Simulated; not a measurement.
# AlNH (quartet): wB97M-V, HSE06 over a scan of the distance Al1–H3, 6-31G, part 3 of 3

Gaussian basis; 6-31G, all electrons in the functionals. The steps go on from the part before.

### 15 HSE06, 1.612 Å

The input, in.yaml:

```yaml
crystal:
  periodic: [false, false, false]
  atoms:
    - {symbol: Al, position_ang: [0.000000, -0.104664, 0.617425]}
    - {symbol: N, position_ang: [0.000000, 0.107524, -1.289743]}
    - {symbol: H, position_ang: [0.000000, 1.307572, 1.394905]}
basis:
  gaussian: {orbitals: 6-31G}
magnetization: {spin_polarized: true, initial_magnetization: 3}
hamiltonian: {xc: {name: HSE06}}
```

Run with:

```
$ dft run in.yaml --threads 1 --pin off --events-out ev --progress --plain --max-ram 2393MiB
```

Standard output, cut to the lines that bear on the results:

```text
Functional definition: HSE06
  name "HSE06"
  cite "Heyd, Scuseria & Ernzerhof, J. Chem. Phys. 118, 8207 (2003) doi:10.1063/1.1564060"
  cite "Krukau, Vydrov, Izmaylov & Scuseria, J. Chem. Phys. 125, 224106 (2006) doi:10.1063/1.2404663"
  cite "Heyd & Scuseria, J. Chem. Phys. 120, 7274 (2004) doi:10.1063/1.1668634"
  cite "Ernzerhof & Perdew, J. Chem. Phys. 109, 3313 (1998) doi:10.1063/1.476928"
[...]
302 factors; integrals over basis functions are off by at most 1.5e-4 eV
47 factors; integrals over basis functions are off by at most 8.3e-7 eV
[...]
mean field -8092.20063218 eV, -297.3828881419 hartree, gradient 3.8e-5 eV, S^2 3.756753; 3 other end points of the search recorded, 0 dependent functions left out
reference -8092.20066897 eV, -297.3828894939 hartree; 12, 9 occupied and 12, 15 virtual orbitals, 302 factors
Total energy: -8092.20066897 eV, -297.3828894939 hartree
```

It took 0.63 s on 1 thread of Intel Xeon 6975P-C, shared host.

From the report: ⟨S²⟩ of the determinant 3.757 (pure quartet: 3.75).

### 16 HSE06, 1.805 Å

The input, in.yaml:

```yaml
crystal:
  periodic: [false, false, false]
  atoms:
    - {symbol: Al, position_ang: [0.000000, -0.108720, 0.615192]}
    - {symbol: N, position_ang: [0.000000, 0.103468, -1.291976]}
    - {symbol: H, position_ang: [0.000000, 1.472495, 1.485700]}
basis:
  gaussian: {orbitals: 6-31G}
magnetization: {spin_polarized: true, initial_magnetization: 3}
hamiltonian: {xc: {name: HSE06}}
```

The command is unchanged.

Standard output, cut to the lines that bear on the results:

```text
Functional definition: HSE06
  name "HSE06"
  cite "Heyd, Scuseria & Ernzerhof, J. Chem. Phys. 118, 8207 (2003) doi:10.1063/1.1564060"
  cite "Krukau, Vydrov, Izmaylov & Scuseria, J. Chem. Phys. 125, 224106 (2006) doi:10.1063/1.2404663"
  cite "Heyd & Scuseria, J. Chem. Phys. 120, 7274 (2004) doi:10.1063/1.1668634"
  cite "Ernzerhof & Perdew, J. Chem. Phys. 109, 3313 (1998) doi:10.1063/1.476928"
[...]
302 factors; integrals over basis functions are off by at most 1.5e-4 eV
47 factors; integrals over basis functions are off by at most 1.2e-6 eV
[...]
mean field -8092.09464899 eV, -297.3789933315 hartree, gradient 5.0e-5 eV, S^2 3.758807; 3 other end points of the search recorded, 0 dependent functions left out
reference -8092.09468515 eV, -297.3789946604 hartree; 12, 9 occupied and 12, 15 virtual orbitals, 302 factors
Total energy: -8092.09468515 eV, -297.3789946604 hartree
```

It took 0.69 s on 1 thread of Intel Xeon 6975P-C, shared host.

From the report: ⟨S²⟩ of the determinant 3.759 (pure quartet: 3.75).

From 1.612 Å: +2.4 kcal/mol.

### 17 HSE06, 1.988 Å

The input, in.yaml:

```yaml
crystal:
  periodic: [false, false, false]
  atoms:
    - {symbol: Al, position_ang: [0.000000, -0.112568, 0.613074]}
    - {symbol: N, position_ang: [0.000000, 0.099620, -1.294094]}
    - {symbol: H, position_ang: [0.000000, 1.628959, 1.571838]}
basis:
  gaussian: {orbitals: 6-31G}
magnetization: {spin_polarized: true, initial_magnetization: 3}
hamiltonian: {xc: {name: HSE06}}
```

Launched as before.

Standard output, cut to the lines that bear on the results:

```text
Functional definition: HSE06
  name "HSE06"
  cite "Heyd, Scuseria & Ernzerhof, J. Chem. Phys. 118, 8207 (2003) doi:10.1063/1.1564060"
  cite "Krukau, Vydrov, Izmaylov & Scuseria, J. Chem. Phys. 125, 224106 (2006) doi:10.1063/1.2404663"
  cite "Heyd & Scuseria, J. Chem. Phys. 120, 7274 (2004) doi:10.1063/1.1668634"
  cite "Ernzerhof & Perdew, J. Chem. Phys. 109, 3313 (1998) doi:10.1063/1.476928"
[...]
302 factors; integrals over basis functions are off by at most 1.3e-4 eV
47 factors; integrals over basis functions are off by at most 9.5e-7 eV
[...]
mean field -8091.80186699 eV, -297.3682337916 hartree, gradient 4.3e-5 eV, S^2 3.763391; 3 other end points of the search recorded, 0 dependent functions left out
reference -8091.80190297 eV, -297.3682351140 hartree; 12, 9 occupied and 12, 15 virtual orbitals, 302 factors
Total energy: -8091.80190297 eV, -297.3682351140 hartree
```

Wall time 0.66 s (1 thread of Intel Xeon 6975P-C, shared host).

From the report: ⟨S²⟩ of the determinant 3.763 (pure quartet: 3.75).

From 1.612 Å: +9.2 kcal/mol.

### 18 HSE06, 2.272 Å

The input, in.yaml:

```yaml
crystal:
  periodic: [false, false, false]
  atoms:
    - {symbol: Al, position_ang: [0.000000, -0.118539, 0.609786]}
    - {symbol: N, position_ang: [0.000000, 0.093649, -1.297382]}
    - {symbol: H, position_ang: [0.000000, 1.871777, 1.705517]}
basis:
  gaussian: {orbitals: 6-31G}
magnetization: {spin_polarized: true, initial_magnetization: 3}
hamiltonian: {xc: {name: HSE06}}
```

Same command.

Standard output, cut to the lines that bear on the results:

```text
Functional definition: HSE06
  name "HSE06"
  cite "Heyd, Scuseria & Ernzerhof, J. Chem. Phys. 118, 8207 (2003) doi:10.1063/1.1564060"
  cite "Krukau, Vydrov, Izmaylov & Scuseria, J. Chem. Phys. 125, 224106 (2006) doi:10.1063/1.2404663"
  cite "Heyd & Scuseria, J. Chem. Phys. 120, 7274 (2004) doi:10.1063/1.1668634"
  cite "Ernzerhof & Perdew, J. Chem. Phys. 109, 3313 (1998) doi:10.1063/1.476928"
[...]
302 factors; integrals over basis functions are off by at most 1.4e-4 eV
47 factors; integrals over basis functions are off by at most 1.2e-6 eV
[...]
mean field -8091.26126321 eV, -297.3483669691 hartree, gradient 1.6e-5 eV, S^2 3.785609; 3 other end points of the search recorded, 0 dependent functions left out
reference -8091.26129872 eV, -297.3483682741 hartree; 12, 9 occupied and 12, 15 virtual orbitals, 302 factors
Total energy: -8091.26129872 eV, -297.3483682741 hartree
```

It took 0.69 s on 1 thread of Intel Xeon 6975P-C, shared host.

From the report: ⟨S²⟩ of the determinant 3.786 (pure quartet: 3.75).

From 1.612 Å: +21.7 kcal/mol.

### 19 HSE06, 2.534 Å

The input, in.yaml:

```yaml
crystal:
  periodic: [false, false, false]
  atoms:
    - {symbol: Al, position_ang: [0.000000, -0.124047, 0.606754]}
    - {symbol: N, position_ang: [0.000000, 0.088141, -1.300414]}
    - {symbol: H, position_ang: [0.000000, 2.095786, 1.828841]}
basis:
  gaussian: {orbitals: 6-31G}
magnetization: {spin_polarized: true, initial_magnetization: 3}
hamiltonian: {xc: {name: HSE06}}
```

Launched as before.

Standard output, cut to the lines that bear on the results:

```text
Functional definition: HSE06
  name "HSE06"
  cite "Heyd, Scuseria & Ernzerhof, J. Chem. Phys. 118, 8207 (2003) doi:10.1063/1.1564060"
  cite "Krukau, Vydrov, Izmaylov & Scuseria, J. Chem. Phys. 125, 224106 (2006) doi:10.1063/1.2404663"
  cite "Heyd & Scuseria, J. Chem. Phys. 120, 7274 (2004) doi:10.1063/1.1668634"
  cite "Ernzerhof & Perdew, J. Chem. Phys. 109, 3313 (1998) doi:10.1063/1.476928"
[...]
302 factors; integrals over basis functions are off by at most 1.7e-4 eV
47 factors; integrals over basis functions are off by at most 1.3e-6 eV
[...]
mean field -8090.85460955 eV, -297.3334227227 hartree, gradient 1.7e-5 eV, S^2 3.822925; 3 other end points of the search recorded, 0 dependent functions left out
reference -8090.85464526 eV, -297.3334240349 hartree; 12, 9 occupied and 12, 15 virtual orbitals, 302 factors
Total energy: -8090.85464526 eV, -297.3334240349 hartree
```

It took 0.66 s on 1 thread of Intel Xeon 6975P-C, shared host.

From the report: ⟨S²⟩ of the determinant 3.823 (pure quartet: 3.75).

From 1.612 Å: +31.0 kcal/mol.

### 20 HSE06, 2.991 Å

The input, in.yaml:

```yaml
crystal:
  periodic: [false, false, false]
  atoms:
    - {symbol: Al, position_ang: [0.000000, -0.133656, 0.601464]}
    - {symbol: N, position_ang: [0.000000, 0.078532, -1.305704]}
    - {symbol: H, position_ang: [0.000000, 2.486518, 2.043951]}
basis:
  gaussian: {orbitals: 6-31G}
magnetization: {spin_polarized: true, initial_magnetization: 3}
hamiltonian: {xc: {name: HSE06}}
```

Same command.

Standard output, cut to the lines that bear on the results:

```text
Functional definition: HSE06
  name "HSE06"
  cite "Heyd, Scuseria & Ernzerhof, J. Chem. Phys. 118, 8207 (2003) doi:10.1063/1.1564060"
  cite "Krukau, Vydrov, Izmaylov & Scuseria, J. Chem. Phys. 125, 224106 (2006) doi:10.1063/1.2404663"
  cite "Heyd & Scuseria, J. Chem. Phys. 120, 7274 (2004) doi:10.1063/1.1668634"
  cite "Ernzerhof & Perdew, J. Chem. Phys. 109, 3313 (1998) doi:10.1063/1.476928"
[...]
302 factors; integrals over basis functions are off by at most 2.3e-4 eV
47 factors; integrals over basis functions are off by at most 1.0e-6 eV
[...]
mean field -8090.49491536 eV, -297.3202042052 hartree, gradient 5.3e-6 eV, S^2 3.837171; 3 other end points of the search recorded, 0 dependent functions left out
reference -8090.49495156 eV, -297.3202055353 hartree; 12, 9 occupied and 12, 15 virtual orbitals, 302 factors
Total energy: -8090.49495156 eV, -297.3202055353 hartree
```

Run time: 0.81 s. Hardware: 1 thread of Intel Xeon 6975P-C, shared host.

From the report: ⟨S²⟩ of the determinant 3.837 (pure quartet: 3.75).

From 1.612 Å: +39.3 kcal/mol.

### 21 HSE06, 3.553 Å

The input, in.yaml:

```yaml
crystal:
  periodic: [false, false, false]
  atoms:
    - {symbol: Al, position_ang: [0.000000, -0.145472, 0.594959]}
    - {symbol: N, position_ang: [0.000000, 0.066716, -1.312209]}
    - {symbol: H, position_ang: [0.000000, 2.967025, 2.308485]}
basis:
  gaussian: {orbitals: 6-31G}
magnetization: {spin_polarized: true, initial_magnetization: 3}
hamiltonian: {xc: {name: HSE06}}
```

The command is unchanged.

Standard output, cut to the lines that bear on the results:

```text
Functional definition: HSE06
  name "HSE06"
  cite "Heyd, Scuseria & Ernzerhof, J. Chem. Phys. 118, 8207 (2003) doi:10.1063/1.1564060"
  cite "Krukau, Vydrov, Izmaylov & Scuseria, J. Chem. Phys. 125, 224106 (2006) doi:10.1063/1.2404663"
  cite "Heyd & Scuseria, J. Chem. Phys. 120, 7274 (2004) doi:10.1063/1.1668634"
  cite "Ernzerhof & Perdew, J. Chem. Phys. 109, 3313 (1998) doi:10.1063/1.476928"
[...]
303 factors; integrals over basis functions are off by at most 2.1e-4 eV
47 factors; integrals over basis functions are off by at most 1.8e-6 eV
[...]
mean field -8090.37956100 eV, -297.3159650105 hartree, gradient 4.7e-6 eV, S^2 3.810920; 8 other end points of the search recorded, 0 dependent functions left out
reference -8090.37959839 eV, -297.3159663847 hartree; 12, 9 occupied and 12, 15 virtual orbitals, 303 factors
Total energy: -8090.37959839 eV, -297.3159663847 hartree
```

It took 2.9 s on 1 thread of Intel Xeon 6975P-C, shared host.

From the report: ⟨S²⟩ of the determinant 3.811 (pure quartet: 3.75).

From 1.612 Å: +42.0 kcal/mol.

### 22 HSE06, 4.306 Å

The input, in.yaml:

```yaml
crystal:
  periodic: [false, false, false]
  atoms:
    - {symbol: Al, position_ang: [0.000000, -0.161304, 0.586243]}
    - {symbol: N, position_ang: [0.000000, 0.050884, -1.320925]}
    - {symbol: H, position_ang: [0.000000, 3.610835, 2.662923]}
basis:
  gaussian: {orbitals: 6-31G}
magnetization: {spin_polarized: true, initial_magnetization: 3}
hamiltonian: {xc: {name: HSE06}}
```

Same command.

Standard output, cut to the lines that bear on the results:

```text
Functional definition: HSE06
  name "HSE06"
  cite "Heyd, Scuseria & Ernzerhof, J. Chem. Phys. 118, 8207 (2003) doi:10.1063/1.1564060"
  cite "Krukau, Vydrov, Izmaylov & Scuseria, J. Chem. Phys. 125, 224106 (2006) doi:10.1063/1.2404663"
  cite "Heyd & Scuseria, J. Chem. Phys. 120, 7274 (2004) doi:10.1063/1.1668634"
  cite "Ernzerhof & Perdew, J. Chem. Phys. 109, 3313 (1998) doi:10.1063/1.476928"
[...]
303 factors; integrals over basis functions are off by at most 1.3e-4 eV
46 factors; integrals over basis functions are off by at most 1.7e-6 eV
[...]
mean field -8090.35113601 eV, -297.3149204116 hartree, gradient 9.5e-6 eV, S^2 3.795631; 9 other end points of the search recorded, 0 dependent functions left out
reference -8090.35117635 eV, -297.3149218938 hartree; 12, 9 occupied and 12, 15 virtual orbitals, 303 factors
Total energy: -8090.35117635 eV, -297.3149218938 hartree
```

It took 4.3 s on 1 thread of Intel Xeon 6975P-C, shared host.

From the report: ⟨S²⟩ of the determinant 3.796 (pure quartet: 3.75).

From 1.612 Å: +42.7 kcal/mol.

### 23 HSE06, 5.478 Å

The input, in.yaml:

```yaml
crystal:
  periodic: [false, false, false]
  atoms:
    - {symbol: Al, position_ang: [0.000000, -0.185945, 0.572677]}
    - {symbol: N, position_ang: [0.000000, 0.026243, -1.334491]}
    - {symbol: H, position_ang: [0.000000, 4.612889, 3.214585]}
basis:
  gaussian: {orbitals: 6-31G}
magnetization: {spin_polarized: true, initial_magnetization: 3}
hamiltonian: {xc: {name: HSE06}}
```

Launched as before.

Standard output, cut to the lines that bear on the results:

```text
Functional definition: HSE06
  name "HSE06"
  cite "Heyd, Scuseria & Ernzerhof, J. Chem. Phys. 118, 8207 (2003) doi:10.1063/1.1564060"
  cite "Krukau, Vydrov, Izmaylov & Scuseria, J. Chem. Phys. 125, 224106 (2006) doi:10.1063/1.2404663"
  cite "Heyd & Scuseria, J. Chem. Phys. 120, 7274 (2004) doi:10.1063/1.1668634"
  cite "Ernzerhof & Perdew, J. Chem. Phys. 109, 3313 (1998) doi:10.1063/1.476928"
[...]
302 factors; integrals over basis functions are off by at most 2.0e-4 eV
46 factors; integrals over basis functions are off by at most 2.4e-6 eV
[...]
mean field -8090.34083121 eV, -297.3145417171 hartree, gradient 2.1e-6 eV, S^2 3.792784; 9 other end points of the search recorded, 0 dependent functions left out
reference -8090.34087282 eV, -297.3145432462 hartree; 12, 9 occupied and 12, 15 virtual orbitals, 302 factors
Total energy: -8090.34087282 eV, -297.3145432462 hartree
```

Wall time 5.5 s (1 thread of Intel Xeon 6975P-C, shared host).

From the report: ⟨S²⟩ of the determinant 3.793 (pure quartet: 3.75).

From 1.612 Å: +42.9 kcal/mol.

### 24 Against the wave-function levels

The yardstick is full CI for this spin, exact in this basis with these frozen cores. It comes from earlier runs at the same points. Energies in kcal/mol, counted from 1.612 Å; blanks weren't run or aren't comparable.

| level | 1.266 Å | 1.428 Å | 1.612 Å | 1.805 Å | 1.988 Å | 2.272 Å | 2.534 Å | 2.991 Å | 3.553 Å | 4.306 Å | 5.478 Å |
| --- | --- | --- | --- | --- | --- | --- | --- | --- | --- | --- | --- |
| FCI | 31.7 | 8.4 | 0.0 | 1.6 | 7.3 | 17.8 | 25.4 | 30.9 | 31.3 | 31.1 | 31.1 |
| wB97M-V | 29.5 | 7.2 | 0.0 | 2.7 | 9.7 | 22.3 | 31.5 | 38.2 | 39.6 | 39.7 | 40.0 |
| HSE06 | 30.4 | 7.7 | 0.0 | 2.4 | 9.2 | 21.7 | 31.0 | 39.3 | 42.0 | 42.7 | 42.9 |

Largest miss and mean time a point (FCI took 1.9 min a point; shared hosts):

| level | largest miss (kcal/mol) | where | time a point |
| --- | --- | --- | --- |
| wB97M-V | +8.8 | 5.478 Å | 3.5 s |
| HSE06 | +11.8 | 5.478 Å | 1.6 s |

### 25 What came out

This closing draws on all 3 parts.

| quantity | value |
| --- | --- |
| span of the FCI curve | 31.7 kcal/mol |
| largest miss, wB97M-V | +8.8 kcal/mol (5.478 Å) |
| largest miss, HSE06 | +11.8 kcal/mol (5.478 Å) |

**Reading.** Of the functionals, wB97M-V keep the smallest largest miss at the points compared (at most 8.8 kcal/mol) and HSE06 strays most (11.8 kcal/mol, at 5.478 Å). Functionals and the yardstick converge differently with the basis, so part of each miss in 6-31G is the basis.
